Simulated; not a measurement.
# Si₂ (triplet): the correlation ladder at distance Si1–Si2 = 2.255 Å, cc-pVDZ, part 2 of 2

Gaussian basis; cc-pVDZ, core rule «outside noble gas», up to 10 orbitals frozen. Earlier steps stand in the parts before.

### 11 CASSCF and MRCISD+Q, 8 electrons in 8 orbitals

File in.yaml:

```yaml
crystal:
  periodic: [false, false, false]
  atoms:
    - {symbol: Si, position_ang: [0.000000, 0.000000, 0.000000]}
    - {symbol: Si, position_ang: [0.000000, 0.000000, 2.254714]}
basis:
  gaussian: {orbitals: cc-pVDZ}
magnetization: {spin_polarized: false, initial_magnetization: 2}
correlation: {method: fic_mrcisd_q, electrons: outside_noble_gas, active_space: {window: {electrons: 8, orbitals: 8}, shells: [{species: Si, l: s, shell: 3}, {species: Si, l: p, shell: 3}]}}
```

Launch:

```console
> dft run in.yaml --threads 1 --pin off --events-out ev --progress --plain --max-ram 2393MiB
```

Standard output, cut to the lines that bear on the results:

```text
Functional definition: HF
  name "HF"
  cite "Fock, Z. Phys. 61, 126 (1930) doi:10.1007/BF01340294"
  parent pbe
[...]
663 factors; integrals over basis functions are off by at most 1.2e-7 eV
[...]
mean field -15721.55716176 eV, -577.7565692406 hartree, gradient 9.9e-7 eV, S^2 2.000000; 9 other end points of the search recorded, 0 dependent functions left out
reference -15721.55716176 eV, -577.7565692406 hartree; 15, 13 occupied and 21, 23 virtual orbitals, 663 factors
state -15723.03275916 eV, -577.8107964449 hartree
contracted CI cycle   1: correlation 0.00000000 eV, 0.0000000000 hartree, residual 1.06e1 eV
contracted CI cycle   2: correlation -2.86196870 eV, -0.1051754097 hartree, residual 2.37e0 eV
contracted CI cycle   3: correlation -2.98694831 eV, -0.1097683258 hartree, residual 4.83e-1 eV
contracted CI cycle   4: correlation -2.99214555 eV, -0.1099593208 hartree, residual 1.05e-1 eV
contracted CI cycle   5: correlation -2.99239769 eV, -0.1099685868 hartree, residual 2.67e-2 eV
contracted CI cycle   6: correlation -2.99241415 eV, -0.1099691916 hartree, residual 6.11e-3 eV
contracted CI cycle   7: correlation -2.99241497 eV, -0.1099692220 hartree, residual 1.36e-3 eV
contracted CI cycle   8: correlation -2.99241502 eV, -0.1099692235 hartree, residual 3.05e-4 eV
state -15723.03275916 eV, -577.8107964449 hartree; corrected -15726.28074860 eV, -577.9301578551 hartree
Total energy: -15726.28074860 eV, -577.9301578551 hartree
Checks for a lower state left out: starts, orbital_swaps
```

Wall time 3.6 s (1 thread of Arm Neoverse V1, shared host).

From the report: 592 determinants; active occupations 1.98, 1.96, 1.96, 0.99, 0.99, 0.05, 0.05, 0.04.

### 12 CASSCF and NEVPT2, 8 electrons in 8 orbitals

File in.yaml:

```yaml
crystal:
  periodic: [false, false, false]
  atoms:
    - {symbol: Si, position_ang: [0.000000, 0.000000, 0.000000]}
    - {symbol: Si, position_ang: [0.000000, 0.000000, 2.254714]}
basis:
  gaussian: {orbitals: cc-pVDZ}
magnetization: {spin_polarized: false, initial_magnetization: 2}
correlation: {method: sc_nevpt2, electrons: outside_noble_gas, active_space: {window: {electrons: 8, orbitals: 8}, shells: [{species: Si, l: s, shell: 3}, {species: Si, l: p, shell: 3}]}}
```

Launched as before.

Standard output, cut to the lines that bear on the results:

```text
Functional definition: HF
  name "HF"
  cite "Fock, Z. Phys. 61, 126 (1930) doi:10.1007/BF01340294"
  parent pbe
[...]
663 factors; integrals over basis functions are off by at most 1.2e-7 eV
[...]
mean field -15721.55716176 eV, -577.7565692406 hartree, gradient 9.9e-7 eV, S^2 2.000000; 9 other end points of the search recorded, 0 dependent functions left out
reference -15721.55716176 eV, -577.7565692406 hartree; 15, 13 occupied and 21, 23 virtual orbitals, 663 factors
state -15723.03275916 eV, -577.8107964449 hartree
state -15723.03275916 eV, -577.8107964449 hartree; corrected -15725.49248938 eV, -577.9011898632 hartree
Total energy: -15725.49248938 eV, -577.9011898632 hartree
Checks for a lower state left out: starts, orbital_swaps
```

Wall time 2.7 s (1 thread of Arm Neoverse V1, shared host).

From the report: 592 determinants; active occupations 1.98, 1.96, 1.96, 0.99, 0.99, 0.05, 0.05, 0.04.

### 13 How many determinants matter

Natural occupations of the CASSCF valence state about the gap (report; correlated orbitals 1 to 8): 1.979, 1.956, 1.956, 0.985, 0.985, 0.050, 0.050, 0.039. The count of effectively unpaired electrons, Σ n²(2 − n)², is 2.04; a single determinant of this spin has 2.

### 14 All levels against the top one

The yardstick is UCCSDT(Q), where the cluster series has nearly closed. Rows without a time come out of other runs: HF, MP2 and CCSD of CCSD(T), CCSDT of CCSDT(Q), CASSCF and MRCISD of the multireference runs. The times of RCCSD(T), UCCSD(T) include forces.

Differences are taken before rounding.

```
          method  energy from the lowest RHF (meV)  from UCCSDT(Q) (meV)   time
             RHF                               0.0               +4697.1       
             UHF                             -88.4               +4608.7       
            RMP2                           -3572.7               +1124.4       
            UMP2                           -3555.5               +1141.6       
            CISD                           -4137.0                +560.2  1.6 s
           RCCSD                           -4436.1                +261.0       
           UCCSD                           -4440.1                +257.1       
        RCCSD(T)                           -4637.2                 +60.0  3.6 s
        UCCSD(T)                           -4636.8                 +60.3  4.1 s
         BCCD(T)                           -4637.4                 +59.8  2.9 s
          RCCSDT                           -4681.1                 +16.0       
          UCCSDT                           -4681.5                 +15.6       
       RCCSDT(Q)                           -4696.8                  +0.4  7.5 s
       UCCSDT(Q)                           -4697.1                     0  8.5 s
     CASSCF pair                            -352.7               +4344.4       
     NEVPT2 pair                           -3495.9               +1201.2  1.8 s
     MRCISD pair                           -4154.3                +542.8       
   MRCISD+Q pair                           -4624.4                 +72.7    2 s
  CASSCF valence                           -1475.6               +3221.5       
  NEVPT2 valence                           -3935.4                +761.8  2.7 s
  MRCISD valence                           -4468.1                +229.1       
MRCISD+Q valence                           -4723.6                 -26.5  3.6 s
```

Among the levels timed on like hardware and quicker than the yardstick, those that no quicker one beats, quickest first: CISD (1.6 s, +560.2 meV); MRCISD+Q pair (2 s, +72.7 meV); BCCD(T) (2.9 s, +59.8 meV); MRCISD+Q valence (3.6 s, -26.5 meV); RCCSDT(Q) (7.5 s, +0.4 meV).

### 15 Results

The summary covers parts 1 to 2.

| quantity | value |
| --- | --- |
| UCCSDT(Q) below the RHF energy | -4.6971 eV |
| RMP2 from UCCSDT(Q) | +1124.4 meV |
| UMP2 from UCCSDT(Q) | +1141.6 meV |
| RCCSD from UCCSDT(Q) | +261.0 meV |
| RCCSD(T) from UCCSDT(Q) | +60.0 meV |
| UCCSD(T) from UCCSDT(Q) | +60.3 meV |
| RCCSDT(Q) from UCCSDT(Q) | +0.4 meV |
| NEVPT2 pair from UCCSDT(Q) | +1201.2 meV |
| MRCISD+Q pair from UCCSDT(Q) | +72.7 meV |
| NEVPT2 valence from UCCSDT(Q) | +761.8 meV |
| levels within 1 kcal/mol (43 meV) | RCCSDT, UCCSDT, RCCSDT(Q), MRCISD+Q valence |
| T1 diagnostic | 0.020 |
| effectively unpaired electrons | 2.04 |

**Reading.** RCCSD(T) misses by +60.0 meV, 1.3 % of the correlation energy. One determinant dominates. Of the multireference levels listed MRCISD+Q valence comes nearest in total energy (-26.5 meV), which doesn't show that its space is the better one. These misses are within one basis, not against nature; the frozen cores of restricted and unrestricted runs differ, which can shift their rows.

For cost: RCCSDT(Q) gets within 0.4 meV in 7.5 s, where UCCSDT(Q) took 8.5 s; the quickest level in the cost chart, CISD, takes 1.6 s and misses by 560.2 meV.
